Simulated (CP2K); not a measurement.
**C3H6O (propylene oxide): PBE0/TZV2P-MOLOPT-PBE0-GTH (core potential)**

What is the energy change on altering one bond length of C3H6O (propylene oxide) at PBE0/TZV2P-MOLOPT-PBE0-GTH (core potential)? 

The results are computed with CP2K 2026.2.

**What was measured.**

From NIST CCCBDB, for the gas: dipole moment 2.01 D.

The runs below are set against these values where they give the same quantity.

### Step 1. Starting point

The species is C3H6O (10 atoms), meant as a singlet with charge 0. SMILES: `CC1CO1`. The shape is that of a PBE0-D4/def2-TZVP optimisation.

Bond lengths: C1–C2 1.495 Å, C2–C3 1.459 Å, C2–O4 1.420 Å, C3–O4 1.418 Å, C1–H5 1.091 Å, C1–H6 1.093 Å, C1–H7 1.093 Å, C2–H8 1.090 Å, C3–H9 1.088 Å, C3–H10 1.087 Å. Some angles: C1–C2–C3 122.2°, C1–C2–O4 116.7°, C3–C2–O4 59.0°, C2–C3–O4 59.1°, C2–O4–C3 61.9°, C1–C2–H8 115.7°, C3–C2–H8 117.1°, O4–C2–H8 113.3°, C2–C1–H5 110.5°, C2–C1–H6 110.6°.

### Step 2. The energy at PBE0/TZV2P-MOLOPT-PBE0-GTH (core potential)

The input, gas.inp:

```
&global
   project gas
   run_type ENERGY
   print_level MEDIUM
&end global

&force_eval
   method Quickstep
   &dft
      basis_set_file_name BASIS_MOLOPT_UZH
      basis_set_file_name BASIS_ADMM_UZH
      potential_file_name POTENTIAL_UZH
      &qs
         method GPW
         eps_default 1.0E-10
      &end qs
      ! real-space grids
      &mgrid
         cutoff 400
         rel_cutoff 50
         ngrids 4
      &end mgrid
      ! no periodic images
      &poisson
         periodic NONE
         poisson_solver MULTIPOLE
      &end poisson
      ! SCF settings
      &scf
         scf_guess ATOMIC
         eps_scf 1.0E-06
         max_scf 100
         added_mos 3
         &diagonalization
            algorithm STANDARD
         &end diagonalization
         &mixing
            method DIRECT_P_MIXING
            alpha 0.4
         &end mixing
      &end scf
      ! functional
      &xc
         &xc_functional
            &pbe
               scale_x 0.75
               scale_c 1.0
            &end pbe
         &end xc_functional
         &hf
            fraction 0.25
            &screening
               eps_schwarz 1.0E-09
            &end screening
            &memory
               max_memory 1050
            &end memory
         &end hf
      &end xc
      &auxiliary_density_matrix_method
         admm_type ADMMS
         exch_correction_func PBEX
      &end auxiliary_density_matrix_method
      &print
         &moments
            periodic F
            reference COM
            max_moment 1
         &end moments
         &mo ON
            energies T
            occupation_numbers T
            ndigits 6
            &each
               qs_scf 0
            &end each
            add_last NUMERIC
         &end mo
         &hirshfeld OFF
         &end hirshfeld
      &end print
   &end dft
   &subsys
      &cell
         abc 10 9.8 11.2
         periodic NONE
      &end cell
      &coord
         C      0.210800     0.403200    -1.162600
         C      0.448800    -0.233800     0.169000
         C     -0.546800    -0.202400     1.234900
         O     -0.330600    -1.380700     0.475800
         H     -0.858600     0.462700    -1.372600
         H      0.629100     1.412900    -1.185300
         H      0.685000    -0.176600    -1.958300
         H      1.492600    -0.328400     0.468200
         H     -1.496300     0.297800     1.056000
         H     -0.234000    -0.254600     2.274900
      &end coord
      &topology
         &center_coordinates
         &end center_coordinates
      &end topology
      &kind C
         basis_set ORB TZV2P-MOLOPT-PBE0-GTH-q4
         basis_set AUX_FIT admm-tzp-q4
         potential GTH-PBE0-q4
      &end kind
      &kind O
         basis_set ORB TZV2P-MOLOPT-PBE0-GTH-q6
         basis_set AUX_FIT admm-tzp-q6
         potential GTH-PBE0-q6
      &end kind
      &kind H
         basis_set ORB TZV2P-MOLOPT-PBE0-GTH-q1
         basis_set AUX_FIT admm-tzp-q1
         potential GTH-PBE0-q1
      &end kind
   &end subsys
&end force_eval
```

Launch:

```bash
$ OMP_NUM_THREADS=1 cp2k.psmp -i gas.inp -o gas.out
```

What it wrote:

```text
CP2K| version string:                                       CP2K version 2026.2
[...]
 GLOBAL| Method name                                                        CP2K
[...]
 GLOBAL| Run type                                                         ENERGY
[...]
 DFT| Spin restricted Kohn-Sham (RKS) calculation                            RKS
 DFT| Multiplicity                                                             1
[...]
 DFT| Charge                                                                   0
[...]
 FUNCTIONAL| PBE:
 QS| Method:                                                                 GPW
[...]
 QS| Density cutoff [a.u.]:                                                200.0
[...]
 QS| Relative density cutoff [a.u.]:                                        25.0
[...]
                             - Atoms:                                         10
[...]
                             - Spherical basis functions:                    200
[...]
 Number of electrons:                                                         24
[...]
     1 P_Mix/Diag. 0.40E+00    4.6     1.79837202       -33.5444123961 -3.35E+01
[...]
    15 DIIS/Diag.  0.12E-05    2.8     0.00000066       -36.6148229085 -2.50E-11
  *** SCF run converged in    15 steps ***
[...]
  Overlap energy of the core charge distribution:               0.00000218600617
  Self energy of the core charge distribution:                -89.41258814244273
  Core Hamiltonian energy:                                     27.31529723709468
  Hartree energy:                                              36.38466639354264
  Exchange-correlation energy:                                 -8.39881318548694
  Hartree-Fock Exchange energy:                                -2.50338739717954
  Total energy:                                               -36.61482290846572
[...]
                     Mulliken Population Analysis
 #  Atom  Element  Kind  Atomic population                           Net charge
       1     C        1          4.151296                             -0.151296
       2     C        1          3.912986                              0.087014
       3     C        1          3.977742                              0.022258
       4     O        2          6.312562                             -0.312562
       5     H        3          0.940266                              0.059734
       6     H        3          0.944228                              0.055772
       7     H        3          0.938475                              0.061525
       8     H        3          0.934494                              0.065506
       9     H        3          0.945607                              0.054393
      10     H        3          0.942343                              0.057657
 # Total charge                             24.000000                 -0.000000
[...]
  Dipole moment [Debye]
    X=  0.4851917E+00 Y=  0.1898673E+01 Z=  0.9600597E-01  Total=      1.9620369
 ENERGY| Total FORCE_EVAL ( QS ) energy [hartree]            -36.614822908465719
[...]
```

Run time: 46 s. Hardware: 1 thread of Arm Neoverse V1, shared host; peak memory 1 GiB.

### Step 3. The distorted shape

The input, molecule.xyz:

```xyz
10

C     -0.624233     0.478879    -1.401958
C     -0.386233    -0.158121    -0.070358
C     -1.381833    -0.126721     0.995542
O     -1.165633    -1.305021     0.236442
H     -1.693633     0.538379    -1.611958
H     -0.205933     1.488579    -1.424658
H     -0.150033    -0.100921    -2.197658
H      1.492600    -0.328400     0.468200
H     -2.331333     0.373479     0.816642
H     -1.069033    -0.178921     2.035542
```

The input, gas.inp:

```
&GLOBAL
  PROJECT_NAME gas
  RUN_TYPE ENERGY
  PRINT_LEVEL MEDIUM
&END GLOBAL

&FORCE_EVAL
  METHOD QS
  &DFT
    BASIS_SET_FILE_NAME BASIS_MOLOPT_UZH
    BASIS_SET_FILE_NAME BASIS_ADMM_UZH
    POTENTIAL_FILE_NAME POTENTIAL_UZH
    CHARGE 0
    MULTIPLICITY 1
    &QS
      METHOD GPW
      EPS_DEFAULT 1.0E-10
    &END QS
    ! plane-wave cutoff in Ry
    &MGRID
      CUTOFF 400
      REL_CUTOFF 50
      NGRIDS 4
    &END MGRID
    &POISSON
      PERIODIC NONE
      POISSON_SOLVER MULTIPOLE
    &END POISSON
    &SCF
      SCF_GUESS ATOMIC
      EPS_SCF 1.0E-06
      MAX_SCF 100
      ADDED_MOS 5
      &DIAGONALIZATION
        ALGORITHM STANDARD
      &END DIAGONALIZATION
      &MIXING
        METHOD DIRECT_P_MIXING
        ALPHA 0.4
      &END MIXING
    &END SCF
    ! functional
    &XC
      &XC_FUNCTIONAL
        &PBE
          SCALE_X 0.75
          SCALE_C 1.0
        &END PBE
      &END XC_FUNCTIONAL
      ! exact exchange
      &HF
        FRACTION 0.25
        &SCREENING
          EPS_SCHWARZ 1.0E-09
          SCREEN_ON_INITIAL_P F
        &END SCREENING
        &INTERACTION_POTENTIAL
          POTENTIAL_TYPE COULOMB
        &END INTERACTION_POTENTIAL
        &MEMORY
          MAX_MEMORY 1050
        &END MEMORY
      &END HF
    &END XC
    &AUXILIARY_DENSITY_MATRIX_METHOD
      ADMM_TYPE ADMMS
      EXCH_CORRECTION_FUNC PBEX
    &END AUXILIARY_DENSITY_MATRIX_METHOD
    ! extra output
    &PRINT
      &MOMENTS
        PERIODIC F
        REFERENCE COM
        MAX_MOMENT 1
      &END MOMENTS
      &MO ON
        ENERGIES T
        OCCUPATION_NUMBERS T
        NDIGITS 6
        &EACH
          QS_SCF 0
        &END EACH
        ADD_LAST NUMERIC
      &END MO
      &HIRSHFELD OFF
      &END HIRSHFELD
    &END PRINT
  &END DFT
  &SUBSYS
    ! box in angstrom
    &CELL
      ABC [angstrom] 10.8 9.8 11.2
      PERIODIC NONE
    &END CELL
    &TOPOLOGY
      COORD_FILE_NAME molecule.xyz
      COORD_FILE_FORMAT XYZ
      &CENTER_COORDINATES
      &END CENTER_COORDINATES
    &END TOPOLOGY
    &KIND C
      BASIS_SET ORB TZV2P-MOLOPT-PBE0-GTH-q4
      BASIS_SET AUX_FIT admm-tzp-q4
      POTENTIAL GTH-PBE0-q4
    &END KIND
    &KIND O
      BASIS_SET ORB TZV2P-MOLOPT-PBE0-GTH-q6
      BASIS_SET AUX_FIT admm-tzp-q6
      POTENTIAL GTH-PBE0-q6
    &END KIND
    &KIND H
      BASIS_SET ORB TZV2P-MOLOPT-PBE0-GTH-q1
      BASIS_SET AUX_FIT admm-tzp-q1
      POTENTIAL GTH-PBE0-q1
    &END KIND
  &END SUBSYS
&END FORCE_EVAL
```

Launch:

```bash
$ OMP_NUM_THREADS=1 cp2k.psmp -i gas.inp -o gas.out
```

What it wrote, cut to the lines that bear on the results:

```text
CP2K| version string:                                       CP2K version 2026.2
[...]
 GLOBAL| Method name                                                        CP2K
[...]
 GLOBAL| Run type                                                         ENERGY
[...]
 DFT| Spin restricted Kohn-Sham (RKS) calculation                            RKS
 DFT| Multiplicity                                                             1
[...]
 DFT| Charge                                                                   0
[...]
 FUNCTIONAL| PBE:
 QS| Method:                                                                 GPW
[...]
 QS| Density cutoff [a.u.]:                                                200.0
[...]
 QS| Relative density cutoff [a.u.]:                                        25.0
[...]
                             - Atoms:                                         10
[...]
                             - Spherical basis functions:                    200
[...]
 Number of electrons:                                                         24
[...]
     1 P_Mix/Diag. 0.40E+00    4.9     1.79231399       -33.4689214645 -3.35E+01
[...]
    16 DIIS/Diag.  0.14E-05    3.3     0.00000085       -36.4898670706 -4.85E-11
  *** SCF run converged in    16 steps ***
[...]
  Overlap energy of the core charge distribution:               0.00000183190321
  Self energy of the core charge distribution:                -89.41258814244273
  Core Hamiltonian energy:                                     26.88596279157165
  Hartree energy:                                              36.74295611279391
  Exchange-correlation energy:                                 -8.25858598065239
  Hartree-Fock Exchange energy:                                -2.44761368382058
  Total energy:                                               -36.48986707064694
[...]
                     Mulliken Population Analysis
 #  Atom  Element  Kind  Atomic population                           Net charge
       1     C        1          4.131586                             -0.131586
       2     C        1          3.981357                              0.018643
       3     C        1          3.964770                              0.035230
[...]
  Dipole moment [Debye]
    X= -0.8687088E+00 Y=  0.1855823E+01 Z= -0.2381037E+00  Total=      2.0628689
 ENERGY| Total FORCE_EVAL ( QS ) energy [hartree]            -36.489867070646945
[...]
```

Wall time 55 s (1 thread of Arm Neoverse V1, shared host); peak memory 1.1 GiB.

### Step 4. Summary of results

At PBE0/TZV2P-MOLOPT-PBE0-GTH (core potential):

```
                                                         quantity         value
                                        first shape: total energy  -36.61482 Eh
                                       first shape: dipole moment        1.96 D
                                         first shape: HOMO energy      -7.69 eV
                                         first shape: LUMO energy       2.37 eV
                                       first shape: HOMO–LUMO gap      10.06 eV
                                    distorted shape: total energy  -36.48987 Eh
                                   distorted shape: dipole moment        2.06 D
                                     distorted shape: HOMO energy      -7.31 eV
                                     distorted shape: LUMO energy      -1.48 eV
                                   distorted shape: HOMO–LUMO gap       5.82 eV
energy change with the C2–H8 bond stretched from 1.090 to 1.962 Å      3.400 eV
```

**Reading.** With the C2–H8 bond stretched from 1.090 to 1.962 Å the energy rises by 3.40 eV (78 kcal/mol). A restricted reference can't describe the breaking bond well at this length. The measured dipole moment is 2.01 D (NIST CCCBDB); the computed value is 0.05 D (2.4 %) too low.
